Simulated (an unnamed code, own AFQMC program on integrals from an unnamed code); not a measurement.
# BC+ (singlet): quantum Monte Carlo beside coupled cluster at distance B1–C2 = 1.663 Å, cc-pVDZ, part 2 of 3

unnamed code, Gaussian basis, and an in-house AFQMC program on its integrals; all values are calculated; cc-pVDZ, frozen cores.

### Step 11. CCSDT(Q) on RHF

File in.yaml:

```yaml
crystal:
  periodic: [false, false, false]
  atoms:
    - {symbol: B, position_ang: [0.000000, 0.000000, 0.000000]}
    - {symbol: C, position_ang: [0.000000, 0.000000, 1.663000]}
basis:
  gaussian: {orbitals: cc-pVDZ}
total_charge: 1
magnetization: {spin_polarized: false}
correlation: {method: ccsdt_q, electrons: outside_noble_gas}
```

Run with:

```
$ dft run in.yaml --threads 1 --pin off --events-out ev --progress --plain --max-ram 24576MiB --backend cuda --devices 0, --max-vram 18GiB
```

The program printed, cut to the lines that bear on the results:

```text
Functional definition: HF
  name "HF"
  cite "Fock, Z. Phys. 61, 126 (1930) doi:10.1007/BF01340294"
  parent pbe
[...]
491 factors; integrals over basis functions are off by at most 2.4e-7 eV
[...]
mean field -1683.45831086 eV, -61.8659518351 hartree, gradient 1.2e-6 eV, S^2 0.000000; 11 other end points of the search recorded, 0 dependent functions left out; unrestricted orbitals would lower it
[...]
reference -1682.89364771 eV, -61.8452008472 hartree; 3, 3 occupied and 23, 23 virtual orbitals, 491 factors
second order -4.52886162 eV of doubles, -0.00000000 eV of singles
cycle   1  -4.97035533 eV  change   -4.4e-1 eV  update   1.6e-1
[...]
cycle  30  -6.26703124 eV  change    3.7e-7 eV  update   5.8e-7
perturbative correction -0.10436235 eV, -0.0038352457 hartree
Total energy: -1689.26504130 eV, -62.0793452428 hartree
```

It took 10 s on 1 × NVIDIA H100 80GB HBM3 with 1 thread of AMD EPYC 7R13 (Zen 3), shared host; peak host memory 1.5 GiB.

From the report: correlation -6.3714 eV; T1 0.059; largest double amplitude 0.39.

### Step 12. CCSDTQ on RHF

Edit in.yaml of step 11 so:

```diff
@@ -9,2 +9,2 @@
 magnetization: {spin_polarized: false}
-correlation: {method: ccsdt_q, electrons: outside_noble_gas}
+correlation: {method: ccsdtq, electrons: outside_noble_gas}
```

Launched as before.

The program printed, cut to the lines that bear on the results:

```text
Functional definition: HF
  name "HF"
  cite "Fock, Z. Phys. 61, 126 (1930) doi:10.1007/BF01340294"
  parent pbe
[...]
491 factors; integrals over basis functions are off by at most 2.4e-7 eV
[...]
mean field -1683.45831086 eV, -61.8659518351 hartree, gradient 1.2e-6 eV, S^2 0.000000; 11 other end points of the search recorded, 0 dependent functions left out; unrestricted orbitals would lower it
[...]
reference -1682.89364771 eV, -61.8452008472 hartree; 3, 3 occupied and 23, 23 virtual orbitals, 491 factors
second order -4.52886162 eV of doubles, -0.00000000 eV of singles
cycle   1  -4.97035533 eV  change   -4.4e-1 eV  update   1.6e-1
[...]
cycle  40  -6.41853859 eV  change    5.6e-7 eV  update   3.0e-7
WARN: these amplitudes may be one of several solutions (largest doubles amplitude 0.92, level shift 0.00 eV)
Total energy: -1689.31218630 eV, -62.0810777896 hartree
```

Wall time 8 s (1 × NVIDIA H100 80GB HBM3 with 1 thread of AMD EPYC 7R13 (Zen 3), shared host); peak host memory 1.5 GiB.

From the report: correlation -6.4185 eV; T1 0.055; largest double amplitude 0.92. The report flags that the cluster equations may have other roots.

### Step 13. Phaseless AFQMC, CISD trial on RHF

It reads the integrals that the CCSD(T) run on this determinant wrote.

Run with:

```
$ afqmc ham --method phaseless --trial cisd --walkers 4000 --populations 20 --least-time 60 --time-step 0.005 --steps-per-block 50 --equilibration-blocks 28 --max-blocks 4000 --target-error 0.00015 --factor-cut 1e-05 --seed 4967 --release-times 0.24,0.51,0.99,1.62,2.4 --release-step 0.03 --release-every 3 --taylor-order 6
```

The program printed:

```text
orbitals 26  electrons 3 3  factors 182 of 268
reference energy -61.84520067 Eh
CCSD correlation -0.21234517 Eh in 17 cycles, weight of the determinant in the CISD state 0.7602
energy of the start -62.057545 Eh
 block  time / (1/Eh)  mean weight  energy / Eh
     1     0.250  1.0001  -62.055831
     2     0.500  1.0001  -62.057198
     3     0.750  0.9999  -62.059199
     4     1.000  0.9999  -62.061129
     5     1.250  1.0000  -62.062890
     6     1.500  0.9999  -62.064789
     7     1.750  0.9997  -62.066103
     8     2.000  1.0000  -62.067807
     9     2.250  1.0000  -62.067998
    10     2.500  0.9999  -62.068106
    11     2.750  1.0000  -62.069413
    21     5.250  1.0000  -62.073453
    31     7.750  1.0000  -62.069777
    41    10.250  0.9999  -62.069245
    51    12.750  0.9998  -62.068692
    61    15.250  0.9997  -62.071301
    71    17.750  0.9997  -62.068675
    81    20.250  1.0000  -62.068797
    91    22.750  0.9996  -62.068658
   101    25.250  0.9994  -62.070167
   111    27.750  1.0001  -62.069238
   121    30.250  1.0000  -62.070969
   131    32.750  1.0000  -62.071089
   141    35.250  1.0005  -62.070686
   151    37.750  0.9997  -62.069557
   161    40.250  0.9998  -62.070650
   171    42.750  1.0000  -62.070862
   181    45.250  0.9999  -62.068627
   191    47.750  1.0002  -62.071274
   201    50.250  1.0001  -62.070421
   211    52.750  0.9997  -62.068721
   221    55.250  1.0000  -62.068671
   231    57.750  1.0000  -62.072330
   241    60.250  0.9998  -62.068623
   251    62.750  1.0000  -62.070212
   261    65.250  1.0004  -62.072095
   271    67.750  1.0001  -62.069720
   281    70.250  0.9996  -62.070612
   291    72.750  0.9992  -62.069206
   301    75.250  1.0005  -62.069477
   311    77.750  1.0001  -62.068888
   321    80.250  1.0004  -62.070702
   331    82.750  1.0000  -62.069336
   341    85.250  0.9999  -62.068329
   351    87.750  0.9998  -62.068353
   361    90.250  1.0001  -62.069854
   371    92.750  0.9996  -62.070589
   381    95.250  1.0002  -62.070464
   391    97.750  1.0003  -62.068813
   401   100.250  0.9996  -62.072293
error from the spread of 20 populations
released: time / (1/Eh)  energy / Eh  error  mean overlap
  0.24  -62.071415  0.000170  0.9995
  0.51  -62.072575  0.000146  0.9986
  0.99  -62.073755  0.000145  0.9994
  1.62  -62.075186  0.000196  1.0018
  2.40  -62.075955  0.000174  1.0038
energy -62.070102 +/- 0.000143 Eh
```

Energy -1689.0135 ± 0.0039 eV. Caveats: constraint bias not in the error; large difference.

### Step 14. Phaseless AFQMC, single-determinant trial on RHF

It reads the integrals that the CCSD(T) run on this determinant wrote.

Run with:

```
$ afqmc ham --method phaseless --trial hf --walkers 4000 --populations 20 --least-time 40 --time-step 0.005 --steps-per-block 20 --equilibration-blocks 112 --max-blocks 4000 --target-error 0.0007499999999999999 --factor-cut 1e-05 --seed 4630 --taylor-order 6
```

The program printed:

```text
orbitals 26  electrons 3 3  factors 182 of 268
reference energy -61.84520067 Eh
CCSD correlation -0.21234517 Eh in 17 cycles, weight of the determinant in the CISD state 0.7602
energy of the start -61.845201 Eh
 block  time / (1/Eh)  mean weight  energy / Eh
     1     0.100  1.0006  -61.872619
     2     0.200  1.0009  -61.895422
     3     0.300  1.0008  -61.914823
     4     0.400  1.0008  -61.929783
     5     0.500  1.0008  -61.944879
     6     0.600  1.0009  -61.954886
     7     0.700  1.0007  -61.964677
     8     0.800  1.0007  -61.974065
     9     0.900  1.0007  -61.981024
    10     1.000  1.0005  -61.987570
    19     1.900  1.0001  -62.025651
    37     3.700  1.0000  -62.049116
    55     5.500  0.9997  -62.051788
    73     7.300  0.9996  -62.055023
    91     9.100  0.9998  -62.057386
   109    10.900  0.9995  -62.049242
   127    12.700  1.0001  -62.062067
   145    14.500  0.9999  -62.053240
   163    16.300  1.0002  -62.056653
   181    18.100  0.9995  -62.056961
   199    19.900  0.9996  -62.053709
   217    21.700  1.0001  -62.070021
   235    23.500  1.0000  -62.056314
   253    25.300  1.0004  -62.062824
   271    27.100  1.0001  -62.063252
   289    28.900  1.0001  -62.063073
   307    30.700  1.0002  -62.063057
   325    32.500  0.9997  -62.068747
   343    34.300  0.9999  -62.068361
   361    36.100  0.9999  -62.053898
   379    37.900  1.0004  -62.056455
   397    39.700  1.0001  -62.077317
   415    41.500  0.9999  -62.058827
   433    43.300  1.0001  -62.055084
   451    45.100  1.0001  -62.053262
   469    46.900  1.0001  -62.057731
   487    48.700  1.0000  -62.056710
   505    50.500  1.0002  -62.070977
   523    52.300  0.9998  -62.059543
   541    54.100  0.9998  -62.054631
   559    55.900  1.0003  -62.058270
   577    57.700  0.9999  -62.057370
   595    59.500  1.0001  -62.073858
   613    61.300  0.9999  -62.061361
   631    63.100  1.0001  -62.056187
   649    64.900  1.0002  -62.062630
   667    66.700  0.9999  -62.053681
   685    68.500  1.0003  -62.054577
   703    70.300  0.9995  -62.060805
   721    72.100  1.0000  -62.057828
   739    73.900  1.0004  -62.062698
error from the spread of 20 populations
energy -62.060328 +/- 0.000726 Eh
```

Energy -1688.7476 ± 0.0197 eV. Caveats: constraint bias not in the error; large difference.

### Step 15. Free-projection AFQMC, CISD trial on RHF

It reads the integrals that the CCSD(T) run on this determinant wrote.

Run with:

```
$ afqmc ham --method free --trial cisd --walkers 4000 --time-step 0.03 --max-blocks 4000 --target-error 0.0003 --factor-cut 1e-05 --seed 2515 --times 0,0.3,0.6,1.2,1.8,2.4,3.6,4.8,6 --taylor-order 8
```

The program printed:

```text
orbitals 26  electrons 3 3  factors 182 of 268
reference energy -61.84520067 Eh
CCSD correlation -0.21234517 Eh in 17 cycles, weight of the determinant in the CISD state 0.7602
repeat  energy at the last time / Eh  error
    10  -62.075384  0.000610
    20  -62.076369  0.000529
    30  -62.076165  0.000412
    40  -62.075921  0.000383
    50  -62.075789  0.000340
    60  -62.076014  0.000357
    70  -62.075746  0.000324
    80  -62.075826  0.000309
    90  -62.075859  0.000298
time / (1/Eh)  energy / Eh  error  mean overlap
  0.00  -62.057489  0.000073  1.3150
  0.30  -62.064870  0.000086  1.3166
  0.60  -62.068680  0.000089  1.3190
  1.20  -62.072228  0.000088  1.3280
  1.80  -62.073739  0.000099  1.3389
  2.40  -62.074535  0.000111  1.3527
  3.60  -62.075328  0.000127  1.3813
  4.80  -62.075805  0.000200  1.4075
  6.00  -62.075852  0.000295  1.4348
energy -62.075852 +/- 0.000295 Eh
```

Energy -1689.1700 ± 0.0080 eV. Caveats: remainder of the start not in the error; large difference.

### Step 16. Phaseless AFQMC, CID trial on RHF (settings varied)

It reads the integrals that the CCSD(T) run on this determinant wrote.

Run with:

```
$ afqmc ham --method phaseless --trial cid --walkers 10 --populations 1 --least-time 40 --time-step 0.04 --steps-per-block 50 --equilibration-blocks 5 --max-blocks 10 --target-error 0.00058 --factor-cut 1e-05 --seed 5679 --taylor-order 8
```

The program printed:

```text
orbitals 26  electrons 3 3  factors 182 of 268
reference energy -61.84520067 Eh
CCSD correlation -0.21234517 Eh in 17 cycles, weight of the determinant in the CISD state 0.7602
energy of the start -62.057418 Eh
 block  time / (1/Eh)  mean weight  energy / Eh
     1     2.000  1.0406  -62.072831
     2     4.000  1.0426  -62.062835
     3     6.000  0.9679  -62.064858
     4     8.000  0.9887  -62.067452
     5    10.000  1.0230  -62.069123
     6    12.000  1.0182  -62.092775
     7    14.000  0.9752  -62.095782
     8    16.000  1.0332  -62.073423
     9    18.000  1.0108  -62.054155
    10    20.000  0.9677  -62.065380
    11    22.000  1.0389  -62.060905
    12    24.000  1.0046  -62.100119
    13    26.000  0.9941  -62.076349
    14    28.000  1.0202  -62.069753
    15    30.000  0.9738  -62.096478
no energy: too few blocks
```

No energy. The run doesn't count as converged. Caveats: large difference.

### Step 17. Phaseless AFQMC, CISD trial on RHF (settings varied)

It reads the integrals that the CCSD(T) run on this determinant wrote.

Run with:

```
$ afqmc ham --method phaseless --trial cisd --walkers 40 --populations 1 --least-time 40 --time-step 0.02 --steps-per-block 50 --equilibration-blocks 6 --max-blocks 20 --target-error 0.00058 --factor-cut 1e-06 --seed 750 --taylor-order 4
```

The program printed:

```text
orbitals 26  electrons 3 3  factors 205 of 268
reference energy -61.84520067 Eh
CCSD correlation -0.21234574 Eh in 17 cycles, weight of the determinant in the CISD state 0.7602
energy of the start -62.057546 Eh
 block  time / (1/Eh)  mean weight  energy / Eh
     1     1.000  0.9995  -62.065818
     2     2.000  1.0046  -62.054432
     3     3.000  1.0023  -62.078883
     4     4.000  0.9963  -62.070380
     5     5.000  0.9974  -62.088778
     6     6.000  0.9962  -62.071277
     7     7.000  0.9991  -62.080206
     8     8.000  0.9962  -62.120394
     9     9.000  1.0046  -62.089708
    10    10.000  0.9973  -62.060929
    11    11.000  0.9961  -62.056732
    12    12.000  0.9931  -62.074495
    13    13.000  1.0031  -62.063921
    14    14.000  0.9990  -62.059923
    15    15.000  1.0012  -62.062814
    16    16.000  1.0025  -62.069296
    17    17.000  0.9943  -62.061839
    18    18.000  1.0025  -62.068505
    19    19.000  1.0036  -62.054957
    20    20.000  1.0114  -62.088137
    21    21.000  1.0042  -62.089486
    22    22.000  1.0043  -62.066301
    23    23.000  0.9972  -62.074257
    24    24.000  1.0073  -62.066323
    25    25.000  1.0102  -62.070425
    26    26.000  1.0072  -62.065243
blocks merged  error / Eh  count
     1  0.003428  20
     2  0.003474  10
energy -62.072196 +/- 0.003428 Eh
```

Energy -1689.0705 ± 0.0933 eV. The run doesn't count as converged. Caveats: constraint bias not in the error; error not settled; error above the target; large difference.

### Step 18. UHF

Edit in.yaml of step 12 so:

```diff
@@ -8,3 +8,4 @@
 total_charge: 1
-magnetization: {spin_polarized: false}
-correlation: {method: ccsdtq, electrons: outside_noble_gas}
+magnetization: {spin_polarized: true, initial_magnetization: 0}
+hamiltonian: {xc: hf}
+output: {orbitals: {seedname: orbitals}}
```

Run with:

```
$ dft run in.yaml --threads 1 --pin off --events-out ev --progress --plain --max-ram 24576MiB --backend cuda --devices 0, --max-vram 18GiB
```

The program printed, cut to the lines that bear on the results:

```text
Functional definition: HF
  name "HF"
  cite "Fock, Z. Phys. 61, 126 (1930) doi:10.1007/BF01340294"
  parent pbe
[...]
268 factors; integrals over basis functions are off by at most 1.0e-3 eV
[...]
mean field -1685.91238071 eV, -61.9561372385 hartree, gradient 1.8e-5 eV, S^2 1.571727; 13 other end points of the search recorded, 0 dependent functions left out
reference -1685.91238071 eV, -61.9561372385 hartree; 5, 5 occupied and 23, 23 virtual orbitals, 268 factors
Total energy: -1685.91238071 eV, -61.9561372385 hartree
```

Wall time 4.6 s (1 × NVIDIA H100 80GB HBM3 with 1 thread of AMD EPYC 7R13 (Zen 3), shared host); peak host memory 1.5 GiB.

From the report: ⟨S²⟩ of the determinant 1.572 (pure singlet: 0.00). The determinant of HF (⟨S²⟩ 1.57) is far from a pure spin state, so its energy mixes those of several spin states; that is harmless only where they are near-degenerate.

(Continued in part 3 of 3.)
